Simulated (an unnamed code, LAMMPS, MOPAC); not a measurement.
Elastic constant C44 of diamond-structure Ge: levels of theory against measurement

Reference value: 68 GPa (measured, low temperature, zero-point motion not removed; as tabulated in Tanner et al. (2021), arXiv:2110.11888).

| level (code) | value (GPa) | cell (Å³/atom) | difference (%) |
|---|---|---|---|
| PM6 semi-empirical Hartree-Fock (MOPAC) | 64.3 | 22.47 | -5.4 |
| SNAP Ge_Zuo_JPCA2020.quadratic.snap (LAMMPS) | 50.4 | 24.08 | -26 |
| LDA (unnamed code) | 62.2 | 22.21 | -8.5 |
| PBE (unnamed code) | 54.1 | 23.89 | -20 |
| r²SCAN (unnamed code) | 67.3 | 22.84 | -1.0 |

Leaving aside SNAP Ge_Zuo_JPCA2020.quadratic.snap (such potentials are often fitted to it): Once the reference is moved by up to 5.0 % (a margin picked here for doubts on the reference and the settings, and for temperature and zero-point motion) and values within 1.7 % count as equal, the nearest can be r²SCAN (-1.0 %) or PM6 semi-empirical Hartree-Fock (MOPAC) (-5.4 %). Among them PBE (-20 %) misses by most.

The reference isn't brought to a static lattice, while the calculations are for one, so the differences are not the levels' errors alone.  PM6 semi-empirical Hartree-Fock (MOPAC): the method was fitted mainly to molecules. PM6 semi-empirical Hartree-Fock (MOPAC): the run uses a supercell at the zone centre in place of a k mesh. LDA, PBE: the solid has no gap at this level, which affects its response. Each level is taken at its own relaxed cell. Cutoffs and k meshes differ between the levels. The unnamed code's density-functional and Hartree–Fock values are scalar-relativistic unless marked +SOC, with PAW data made under PBE.

Machine-learned potentials (SNAP Ge_Zuo_JPCA2020.quadratic.snap) are trained on DFT data: a solid inside that data is no test of them.

Differences are worked out from the printed values.

The unnamed code is an electronic-structure program.
